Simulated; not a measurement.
# BSiNH (quartet): correlated methods under varied settings

Aim: run BSiNH (quartet) at one geometry under a spread of methods and options, and see what each costs and gives.

Method: the settings change from run to run; program: unnamed code, Gaussian basis.

23 further runs of the same task are left out: 12 that didn't finish, 11 set aside as unsound or not needed.

### Step 1. The system

The geometry is a PBE0/def2-TZVP stationary point (not a proven minimum).

4 atoms, charge 0, spin multiplicity 4.

Atoms are counted from 1 here; the program's logs count them from 0.

Bond lengths: N1–B2 1.323 Å, B2–Si3 1.932 Å, Si3–H4 1.485 Å. Angles: N1–B2–Si3 176.5°, B2–Si3–H4 121.5°.

### Step 2. CCSD(T) on ROHF/STO-3G

Input file in.yaml:

```yaml
crystal:
  periodic: [false, false, false]
  atoms:
    - {symbol: N, position_ang: [0.000000, 0.051693, 2.035342]}
    - {symbol: B, position_ang: [0.000000, 0.044493, 0.712376]}
    - {symbol: Si, position_ang: [0.000000, -0.083412, -1.214889]}
    - {symbol: H, position_ang: [0.000000, 1.128664, -2.072682]}
basis:
  gaussian: {orbitals: STO-3G}
magnetization: {spin_polarized: false, initial_magnetization: 3}
hamiltonian: {pseudopotentials: {relativity: scalar}}
correlation: {method: ccsd_t, electrons: all}
scf: {lower_state_search: light}
```

Command:

```
$ dft run in.yaml --threads 1 --pin off --events-out ev --progress --plain --max-ram 2393MiB
```

What it wrote:

```text
Functional definition: HF
  name "HF"
  cite "Fock, Z. Phys. 61, 126 (1930) doi:10.1007/BF01340294"
  parent pbe
  exchange = exact_x
  correlation = 0
239 factors; integrals over basis functions are off by at most 3.4e-5 eV
mean field evaluation 1: about -9918.5473 eV, gradient 2.2e1 eV
mean field evaluation 2: about -9918.5702 eV, gradient 2.2e1 eV
mean field evaluation 4: about -9921.4196 eV, gradient 2.9e0 eV
mean field evaluation 8: about -9921.5502 eV, gradient 1.1e-1 eV
mean field evaluation 16: about -9921.5560 eV, gradient 3.5e-1 eV
mean field evaluation 32: about -9919.4800 eV, gradient 2.1e1 eV
mean field evaluation 64: about -9921.5603 eV, gradient 1.6e0 eV
mean field evaluation 96: about -9921.6217 eV, gradient 1.0e0 eV
mean field evaluation 128: about -9914.5706 eV, gradient 6.4e0 eV
mean field evaluation 160: about -9920.4580 eV, gradient 2.4e0 eV
mean field evaluation 192: about -9916.3681 eV, gradient 2.3e-1 eV
mean field evaluation 224: about -9917.3095 eV, gradient 2.1e-2 eV
mean field evaluation 256: about -9921.6411 eV, gradient 5.0e-2 eV
mean field evaluation 288: about -9921.5486 eV, gradient 3.6e-6 eV
mean field -9921.63850498 eV, -364.6134899298 hartree, gradient 1.3e-7 eV, S^2 3.750000; 11 other end points of the search recorded, 0 dependent functions left out
mean field evaluation 320: about -9921.8961 eV, gradient 2.4e-4 eV
mean field evaluation 352: about -9921.8899 eV, gradient 1.6e-2 eV
determinant -9921.63850498 eV, -364.6134899298 hartree, with singles and doubles -9925.51669543 eV, -364.7560108002 hartree
determinant -9921.54862638 eV, -364.6101869523 hartree, with singles and doubles -9925.45950088 eV, -364.7539089394 hartree
determinant -9920.49624493 eV, -364.5715126472 hartree, with singles and doubles -9925.11015053 eV, -364.7410705505 hartree
determinant -9921.63850498 eV, -364.6134899298 hartree, with singles and doubles -9925.51937341 eV, -364.7561092143 hartree
determinant -9921.54862638 eV, -364.6101869523 hartree, with singles and doubles -9925.47902797 eV, -364.7546265467 hartree
determinant -9920.49624493 eV, -364.5715126472 hartree, with singles and doubles -9925.05787256 eV, -364.7391493709 hartree
mean field evaluation 384: about -9921.6385 eV, gradient 2.0e-5 eV
reference -9921.63850498 eV, -364.6134899298 hartree; 15, 12 occupied and 5, 8 virtual orbitals, 239 factors
second order -3.08324652 eV of doubles, -0.02058358 eV of singles
cycle   1  -3.88087053 eV  change   -2.1e-6 eV  update   2.3e-6
perturbative correction -0.11198218 eV, -0.0041152694 hartree
Total energy: -9925.63135769 eV, -364.7602245606 hartree
Relativity: scalar
```

It took 1.4 s on 1 thread of Arm Neoverse V2, shared host.

From the report: correlation -3.9929 eV; T1 0.017; largest double amplitude 0.11.

### Step 3. CCSD on ROHF/cc-pVDZ

in.yaml: that of step 2 with these lines changed.

```diff
@@ -8,6 +8,4 @@
 basis:
-  gaussian: {orbitals: STO-3G}
+  gaussian: {orbitals: cc-pVDZ, point_charges: [{charge: -1.00, position_ang: [3.357, -0.190, 0.941]}]}
 magnetization: {spin_polarized: false, initial_magnetization: 3}
-hamiltonian: {pseudopotentials: {relativity: scalar}}
-correlation: {method: ccsd_t, electrons: all}
-scf: {lower_state_search: light}
+correlation: {method: ccsd, electrons: valence, diis_vectors: 12}
```

Launched as before.

What it wrote:

```text
Functional definition: HF
  name "HF"
  cite "Fock, Z. Phys. 61, 126 (1930) doi:10.1007/BF01340294"
  parent pbe
  exchange = exact_x
  correlation = 0
496 factors; integrals over basis functions are off by at most 1.3e-3 eV
mean field evaluation 1: about -10025.2146 eV, gradient 2.3e1 eV
mean field evaluation 2: about -10025.3062 eV, gradient 2.3e1 eV
mean field evaluation 4: about -10027.8011 eV, gradient 4.4e0 eV
mean field evaluation 8: about -10027.9811 eV, gradient 5.0e-1 eV
mean field evaluation 16: about -10028.0006 eV, gradient 5.5e-5 eV
mean field evaluation 32: about -10027.9967 eV, gradient 8.6e-2 eV
mean field evaluation 64: about -10027.9944 eV, gradient 6.7e-1 eV
mean field evaluation 96: about -10026.4786 eV, gradient 1.1e0 eV
mean field evaluation 128: about -10027.9916 eV, gradient 7.4e-1 eV
mean field evaluation 160: about -10024.2592 eV, gradient 7.4e0 eV
mean field evaluation 192: about -10027.6938 eV, gradient 8.2e-3 eV
mean field evaluation 224: about -10021.9860 eV, gradient 6.5e-2 eV
mean field evaluation 256: about -10026.2965 eV, gradient 3.7e-2 eV
mean field evaluation 288: about -10023.4177 eV, gradient 6.1e-1 eV
mean field evaluation 320: about -10027.3197 eV, gradient 1.8e0 eV
mean field evaluation 352: about -10023.9211 eV, gradient 1.6e0 eV
mean field evaluation 384: about -10023.5553 eV, gradient 1.4e0 eV
mean field evaluation 416: about -10023.5136 eV, gradient 3.9e0 eV
mean field -10028.00060776 eV, -368.5222251122 hartree, gradient 2.1e-6 eV, S^2 3.750000; 11 other end points of the search recorded, 0 dependent functions left out
mean field evaluation 448: about -10028.0392 eV, gradient 3.0e0 eV
mean field evaluation 480: about -10027.4086 eV, gradient 7.3e0 eV
determinant -10028.00060776 eV, -368.5222251122 hartree, with singles and doubles -10036.09639083 eV, -368.8197396526 hartree
determinant -10027.69375294 eV, -368.5109484056 hartree, with singles and doubles -10035.81530495 eV, -368.8094099368 hartree
determinant -10026.29646692 eV, -368.4595990916 hartree, with singles and doubles -10034.88883899 eV, -368.7753629411 hartree
determinant -10028.00060776 eV, -368.5222251122 hartree, with singles and doubles -10036.09987867 eV, -368.8198678282 hartree
determinant -10027.69375294 eV, -368.5109484056 hartree, with singles and doubles -10035.81996574 eV, -368.8095812180 hartree
7 core orbitals not correlated: weight in the atoms' cores, before any rotation towards them, 1.000 or more for the frozen orbitals, at most 0.000 for the correlated occupied ones
reference -10028.00060776 eV, -368.5222251122 hartree; 8, 5 occupied and 36, 39 virtual orbitals, 496 factors
second order -7.02525183 eV of doubles, -0.09151716 eV of singles
cycle   1  -8.09927388 eV  change   -3.0e-6 eV  update   5.2e-6
Total energy: -10036.09988164 eV, -368.8198679373 hartree
```

Run time: 5.5 s. Hardware: 1 thread of Arm Neoverse V2, shared host.

From the report: correlation -8.0993 eV; T1 0.030; largest double amplitude 0.05.

### Step 4. MP2 on UHF/cc-pVDZ

Input file in.yaml:

```yaml
crystal:
  periodic: [false, false, false]
  atoms:
    - {symbol: N, position_ang: [0.000000, 0.051693, 2.035342]}
    - {symbol: B, position_ang: [0.000000, 0.044493, 0.712376]}
    - {symbol: Si, position_ang: [0.000000, -0.083412, -1.214889]}
    - {symbol: H, position_ang: [0.000000, 1.128664, -2.072682]}
basis:
  gaussian: {orbitals: cc-pVDZ}
magnetization: {spin_polarized: true, initial_magnetization: 3}
correlation: {method: mp2, electrons: all}
output: {forces: true}
```

The command is unchanged.

What it wrote:

```text
Functional definition: HF
  name "HF"
  cite "Fock, Z. Phys. 61, 126 (1930) doi:10.1007/BF01340294"
  parent pbe
  exchange = exact_x
  correlation = 0
496 factors; integrals over basis functions are off by at most 1.3e-3 eV
mean field evaluation 1: about -10024.5173 eV, gradient 1.8e1 eV
mean field evaluation 2: about -10024.6186 eV, gradient 1.8e1 eV
mean field evaluation 4: about -10027.5423 eV, gradient 3.3e0 eV
mean field evaluation 8: about -10027.8223 eV, gradient 5.9e-1 eV
mean field evaluation 16: about -10027.8702 eV, gradient 1.8e-4 eV
mean field evaluation 32: about -10027.9295 eV, gradient 8.2e-3 eV
mean field evaluation 64: about -10027.9276 eV, gradient 4.4e-2 eV
mean field evaluation 96: about -10027.8702 eV, gradient 7.8e-4 eV
mean field evaluation 128: about -10027.8702 eV, gradient 2.0e-5 eV
mean field -10027.92950552 eV, -368.5196121531 hartree, gradient 1.4e-6 eV, S^2 3.931880; 10 other end points of the search recorded, 0 dependent functions left out
reference -10027.92950552 eV, -368.5196121531 hartree; 15, 12 occupied and 36, 39 virtual orbitals, 496 factors
second order -6.92139125 eV of doubles, -0.00000000 eV of singles
the calculation of the forces begins
Total energy: -10034.85089677 eV, -368.7739685902 hartree
Atom 0 at     0.000000     0.051693     2.035342 Å, force    -0.000000     0.114350    -2.633831 eV/Å
Atom 1 at     0.000000     0.044493     0.712376 Å, force    -0.000000    -0.110827     3.653502 eV/Å
Atom 2 at     0.000000    -0.083412    -1.214889 Å, force     0.000000    -0.004982    -1.057098 eV/Å
Atom 3 at     0.000000     1.128664    -2.072682 Å, force    -0.000000     0.001458     0.037427 eV/Å
Dipole moment:    -0.000000    -0.016009    -0.880296 e Å
```

It took 1.7 s on 1 thread of Arm Neoverse V2, shared host.

From the report: ⟨S²⟩ of the determinant 3.932 (pure quartet: 3.75).

### Step 5. MP2 on ROHF/cc-pVDZ

in.yaml: that of step 4 with these lines changed.

```diff
@@ -9,3 +9,3 @@
   gaussian: {orbitals: cc-pVDZ}
-magnetization: {spin_polarized: true, initial_magnetization: 3}
+magnetization: {spin_polarized: false, initial_magnetization: 3}
 correlation: {method: mp2, electrons: all}
```

Same command.

What it wrote:

```text
Functional definition: HF
  name "HF"
  cite "Fock, Z. Phys. 61, 126 (1930) doi:10.1007/BF01340294"
  parent pbe
  exchange = exact_x
  correlation = 0
496 factors; integrals over basis functions are off by at most 1.3e-3 eV
mean field evaluation 1: about -10023.9690 eV, gradient 2.4e1 eV
mean field evaluation 2: about -10024.0656 eV, gradient 2.4e1 eV
mean field evaluation 4: about -10027.3209 eV, gradient 4.6e0 eV
mean field evaluation 8: about -10027.5636 eV, gradient 7.0e-1 eV
mean field evaluation 16: about -10027.5937 eV, gradient 1.9e-6 eV
mean field evaluation 32: about -10027.6894 eV, gradient 1.5e-3 eV
mean field evaluation 64: about -10027.6894 eV, gradient 1.8e-6 eV
mean field evaluation 96: about -10027.6863 eV, gradient 5.0e-1 eV
mean field evaluation 128: about -10027.5933 eV, gradient 2.0e-1 eV
mean field evaluation 160: about -10023.5274 eV, gradient 1.5e1 eV
mean field evaluation 192: about -10027.5920 eV, gradient 1.2e-1 eV
mean field -10027.68938838 eV, -368.5107880109 hartree, gradient 1.0e-6 eV, S^2 3.750000; 15 other end points of the search recorded, 0 dependent functions left out
mean field evaluation 224: about -10027.8689 eV, gradient 1.3e-1 eV
mean field evaluation 256: about -10027.9045 eV, gradient 1.0e-1 eV
mean field evaluation 288: about -10027.9247 eV, gradient 5.5e-1 eV
reference -10027.68938838 eV, -368.5107880109 hartree; 15, 12 occupied and 36, 39 virtual orbitals, 496 factors
second order -7.32857919 eV of doubles, -0.09108873 eV of singles
the calculation of the forces begins
Total energy: -10035.10905629 eV, -368.7834557776 hartree
Atom 0 at     0.000000     0.051693     2.035342 Å, force    -0.000000     0.021722     0.775158 eV/Å
Atom 1 at     0.000000     0.044493     0.712376 Å, force     0.000000     0.005174    -0.229867 eV/Å
Atom 2 at     0.000000    -0.083412    -1.214889 Å, force     0.000000    -0.034800    -0.544029 eV/Å
Atom 3 at     0.000000     1.128664    -2.072682 Å, force     0.000000     0.007903    -0.001263 eV/Å
Dipole moment:    -0.000000    -0.024385    -0.617526 e Å
```

Wall time 2.9 s (1 thread of Arm Neoverse V2, shared host).

### Step 6. HF/cc-pVDZ

in.yaml: that of step 5 with these lines changed.

```diff
@@ -9,4 +9,4 @@
   gaussian: {orbitals: cc-pVDZ}
-magnetization: {spin_polarized: false, initial_magnetization: 3}
-correlation: {method: mp2, electrons: all}
-output: {forces: true}
+magnetization: {spin_polarized: true, initial_magnetization: 3}
+hamiltonian: {xc: hf, pseudopotentials: {relativity: scalar}}
+output: {orbitals: {seedname: orbitals}}
```

Launched as before.

What it wrote:

```text
Functional definition: HF
  name "HF"
  cite "Fock, Z. Phys. 61, 126 (1930) doi:10.1007/BF01340294"
  parent pbe
  exchange = exact_x
  correlation = 0
496 factors; integrals over basis functions are off by at most 1.3e-3 eV
mean field evaluation 1: about -10040.1997 eV, gradient 1.8e1 eV
mean field evaluation 2: about -10040.3008 eV, gradient 1.8e1 eV
mean field evaluation 4: about -10043.2260 eV, gradient 3.3e0 eV
mean field evaluation 8: about -10043.5065 eV, gradient 5.9e-1 eV
mean field evaluation 16: about -10043.5545 eV, gradient 1.8e-4 eV
mean field evaluation 32: about -10043.6140 eV, gradient 8.2e-3 eV
mean field evaluation 64: about -10043.5545 eV, gradient 3.5e-2 eV
mean field evaluation 96: about -10043.5319 eV, gradient 5.2e-1 eV
mean field evaluation 128: about -10041.6145 eV, gradient 1.5e0 eV
mean field evaluation 160: about -10043.5545 eV, gradient 4.9e-6 eV
mean field evaluation 192: about -10040.3695 eV, gradient 2.6e0 eV
mean field -10043.61403224 eV, -369.0960078786 hartree, gradient 4.1e-6 eV, S^2 3.931840; 8 other end points of the search recorded, 0 dependent functions left out
reference -10043.61403224 eV, -369.0960078786 hartree; 15, 12 occupied and 36, 39 virtual orbitals, 496 factors
Total energy: -10043.61403224 eV, -369.0960078786 hartree
Relativity: scalar
```

It took 1.4 s on 1 thread of Arm Neoverse V2, shared host.

From the report: ⟨S²⟩ of the determinant 3.932 (pure quartet: 3.75).

### Step 7. The runs in one table

```tsv
level	correlated	functions	energy (eV)	time
CCSD(T) on ROHF/STO-3G (relativity set)	all	20	-9925.6314	1.4 s
CCSD on ROHF/cc-pVDZ (beside a point charge)	valence	51	-10036.0999	5.5 s
MP2 on UHF/cc-pVDZ	all	51	-10034.8509	1.7 s
MP2 on ROHF/cc-pVDZ	all	51	-10035.1091	2.9 s
HF/cc-pVDZ (relativity set)		51	-10043.6140	1.4 s
```

### Step 8. What came out

| quantity | value |
| --- | --- |
| runs | 5 |
| quickest | CCSD(T) on ROHF/STO-3G (relativity set), 1.4 s |
| slowest | CCSD on ROHF/cc-pVDZ (beside a point charge), 5.5 s |

Total energies in different bases, with other cores or another treatment of relativity can't be set against each other. CCSD on ROHF/cc-pVDZ (beside a point charge) took 4 times as long as CCSD(T) on ROHF/STO-3G (relativity set); the jobs differ in more than the method.
